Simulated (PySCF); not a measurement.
# C2H4: core binding energies at several levels of theory, part 2 of 2

PySCF 2.14.0. Atoms count from 0.

## 13. X-ray photoelectron lines: SCAN, X2C

Job settings and geometry (Å):

```
{"job": {"kind": "xps", "basis": "def2-TZVP"}, "charge": 0, "multiplicity": 1}
C      0.629259     0.143584    -0.187151
C     -0.631490    -0.164522     0.105212
H      0.956508     1.183199    -0.285447
H      1.389980    -0.627686    -0.342346
H     -1.390413     0.608639     0.259868
H     -0.962775    -1.202996     0.202340
```

Method: delta-SCF UKS SCAN, def2-TZVP on the ionised atom, pcseg-1 elsewhere, spin-free X2C.

What it wrote:

```text
ground state, core basis on atom 0 (C), 65 functions
  cycle   1  E = -78.53874534  |g| = 3.43e-01
  cycle   2  E = -78.52284499  |g| = 4.20e-01
  cycle   3  E = -78.57227888  |g| = 7.33e-03
  cycle   4  E = -78.57229122  |g| = 2.73e-03
  cycle   5  E = -78.57229021  |g| = 2.76e-03
  cycle   6  E = -78.57229247  |g| = 7.80e-04
  cycle   7  E = -78.57229349  |g| = 2.35e-05
  E(ground) = -78.57466513 Eh
hole in C 1s of atom 0
  cycle   1  E = -67.32941578  |g| = 1.46e+00
  cycle   2  E = -66.79864950  |g| = 1.57e+00
  cycle   3  E = -67.72381860  |g| = 5.50e-01
  cycle   4  E = -67.84084571  |g| = 2.31e-01
  cycle   5  E = -67.87165572  |g| = 3.42e-02
  cycle   6  E = -67.87233624  |g| = 7.08e-03
  cycle   7  E = -67.87242794  |g| = 3.78e-03
  cycle   8  E = -67.87247636  |g| = 2.60e-03
  cycle   9  E = -67.87249685  |g| = 9.87e-04
  cycle  10  E = -67.87250033  |g| = 3.17e-04
  E(ion) = -67.87379412 Eh   <S^2> = 0.7961   hole on atom = 1.000   binding energy = 291.186 eV
```

It took 1.1 s on 1 thread of Arm Neoverse V2, shared host; peak memory 0.28 GiB.

Binding energies by hole, beside the orbital energy of the ground state; the difference holds orbital relaxation and, for a density functional, its self-interaction error:

```tsv
hole	stands for	environment	ΔSCF (eV)	−ε (eV)	⟨S²⟩	measured (eV)
C1s on C0	C0, C1	terminal =CH2 carbon	291.19	273.5	0.796	290.82
```

Measured: gas; Zheng, Zhang, Jin, Southworth, Cheng, Phys. Chem. Chem. Phys. 2022, 24, 13587.

Each hole run stands for the others of its class of like atoms.

## 14. Core-electron binding energies: SCAN, X2C

Same as in step 13 but for these lines:

```diff
@@ -1,2 +1,2 @@
-{"job": {"kind": "xps", "basis": "def2-TZVP"}, "charge": 0, "multiplicity": 1}
+{"job": {"kind": "xps", "basis": "unc-def2-TZVP"}, "charge": 0, "multiplicity": 1}
 C      0.629259     0.143584    -0.187151
```

Method: delta-SCF UKS SCAN, unc-def2-TZVP on the ionised atom, pcseg-1 elsewhere, spin-free X2C.

What it wrote:

```text
ground state, core basis on atom 0 (C), 80 functions
  cycle   1  E = -78.54093717  |g| = 3.50e-01
  cycle   2  E = -78.52489056  |g| = 4.24e-01
  cycle   3  E = -78.57478631  |g| = 9.26e-03
  cycle   4  E = -78.57479919  |g| = 4.23e-03
  cycle   5  E = -78.57479670  |g| = 4.67e-03
  cycle   6  E = -78.57480310  |g| = 7.54e-04
  cycle   7  E = -78.57480396  |g| = 2.34e-05
  E(ground) = -78.57689582 Eh
hole in C 1s of atom 0
  cycle   1  E = -67.32905448  |g| = 1.50e+00
  cycle   2  E = -66.74332420  |g| = 1.75e+00
  cycle   3  E = -67.78992593  |g| = 4.68e-01
  cycle   4  E = -67.85555303  |g| = 2.48e-01
  cycle   5  E = -67.88924236  |g| = 3.69e-02
  cycle   6  E = -67.88993120  |g| = 7.46e-03
  cycle   7  E = -67.89002958  |g| = 3.89e-03
  cycle   8  E = -67.89007310  |g| = 2.60e-03
  cycle   9  E = -67.89009335  |g| = 9.25e-04
  cycle  10  E = -67.89009669  |g| = 4.33e-04
  E(ion) = -67.89126651 Eh   <S^2> = 0.8007   hole on atom = 1.000   binding energy = 290.771 eV
```

Run time: 1.2 s. Hardware: 1 thread of Arm Neoverse V2, shared host; peak memory 0.28 GiB.

Binding energies by hole, beside the orbital energy of the ground state; the difference holds orbital relaxation and, for a density functional, its self-interaction error:

```tsv
hole	stands for	environment	ΔSCF (eV)	−ε (eV)	⟨S²⟩	measured (eV)
C1s on C0	C0, C1	terminal =CH2 carbon	290.77	273.7	0.801	290.82
```

Measured: gas; Zheng, Zhang, Jin, Southworth, Cheng, Phys. Chem. Chem. Phys. 2022, 24, 13587.

Each hole run stands for the others of its class of like atoms.

## 15. Core holes by ΔSCF: SCAN, non-relativistic

Same as in step 14 but for these lines:

```diff
@@ -1,2 +1,2 @@
-{"job": {"kind": "xps", "basis": "unc-def2-TZVP"}, "charge": 0, "multiplicity": 1}
+{"job": {"kind": "xps", "x2c": false}, "charge": 0, "multiplicity": 1}
 C      0.629259     0.143584    -0.187151
```

Method: delta-SCF UKS SCAN, pcX-2 on the ionised atom, pcseg-1 elsewhere, non-relativistic.

What it wrote:

```text
ground state, core basis on atom 0 (C), 79 functions
  cycle   1  E = -78.51149944  |g| = 3.46e-01
  cycle   2  E = -78.49637524  |g| = 4.17e-01
  cycle   3  E = -78.54437192  |g| = 8.35e-03
  cycle   4  E = -78.54438177  |g| = 4.34e-03
  cycle   5  E = -78.54438020  |g| = 4.57e-03
  cycle   6  E = -78.54438633  |g| = 5.95e-04
  cycle   7  E = -78.54438603  |g| = 2.22e-05
  E(ground) = -78.54634197 Eh
hole in C 1s of atom 0
  cycle   1  E = -67.30338813  |g| = 1.50e+00
  cycle   2  E = -66.71772345  |g| = 1.75e+00
  cycle   3  E = -67.76544650  |g| = 4.62e-01
  cycle   4  E = -67.82930968  |g| = 2.47e-01
  cycle   5  E = -67.86304223  |g| = 3.43e-02
  cycle   6  E = -67.86363809  |g| = 7.46e-03
  cycle   7  E = -67.86372783  |g| = 3.72e-03
  cycle   8  E = -67.86376748  |g| = 2.44e-03
  cycle   9  E = -67.86378443  |g| = 7.95e-04
  cycle  10  E = -67.86378650  |g| = 3.36e-04
  E(ion) = -67.86492824 Eh   <S^2> = 0.7996   hole on atom = 1.000   binding energy = 290.656 eV
```

Wall time 1.2 s (1 thread of Arm Neoverse V2, shared host); peak memory 0.28 GiB.

The holes in one table. −ε is the ground-state orbital energy:

```tsv
hole	stands for	environment	ΔSCF (eV)	−ε (eV)	⟨S²⟩	measured (eV)
C1s on C0	C0, C1	terminal =CH2 carbon	290.66	273.6	0.800	290.82
```

Measured: gas; Zheng, Zhang, Jin, Southworth, Cheng, Phys. Chem. Chem. Phys. 2022, 24, 13587.

Each hole run stands for the others of its class of like atoms.

## 16. Summary of results

This closing draws on all 2 parts.

| quantity | value |
| --- | --- |
| point group | D2h |
| rotational constants (main isotopes) | 144.54, 30.05, 24.88 GHz |
| C1s binding energies, SCAN/pcX-2 | C0 290.76 eV |
| C1s binding energies, r2SCAN/pcX-2 | C0 290.76 eV |
| C1s binding energies, B3LYP/pcX-2 | C0 290.92 eV |
| C1s binding energies, PBE0/pcX-2 | C0 290.33 eV |
| C1s binding energies, PBE/pcX-2 | C0 290.01 eV |
| C1s binding energies, TPSS/pcX-2 | C0 290.74 eV |
| C1s binding energies, CAM-B3LYP/pcX-2 | C0 290.82 eV |
| C1s binding energies, SCAN/pcX-1 | C0 290.79 eV |
| C1s binding energies, SCAN/cc-pCVTZ | C0 290.81 eV |
| C1s binding energies, SCAN/def2-TZVP | C0 291.19 eV |
| C1s binding energies, SCAN/unc-def2-TZVP | C0 290.77 eV |
| C1s binding energies, SCAN/pcX-2, non-relativistic | C0 290.66 eV |

In words: Single values in the summary come from the first run of each kind that ended normally (SCAN/pcX-2), which need not be the best level. Over 4 steps the energy fell by 0.048 eV; of the close pairs, C0–H3 changed most, 1.067 to 1.094 Å. At SCAN/pcX-2 the measured binding energy compared here is missed by -0.06 eV. At B3LYP/pcX-2 the measured binding energy compared here is missed by +0.10 eV. At PBE0/pcX-2 the measured binding energy compared here is missed by -0.49 eV. At PBE/pcX-2 the measured binding energy compared here is missed by -0.81 eV. At SCAN/pcX-1 the measured binding energy compared here is missed by -0.03 eV. At SCAN/unc-def2-TZVP the measured binding energy compared here is missed by -0.05 eV.
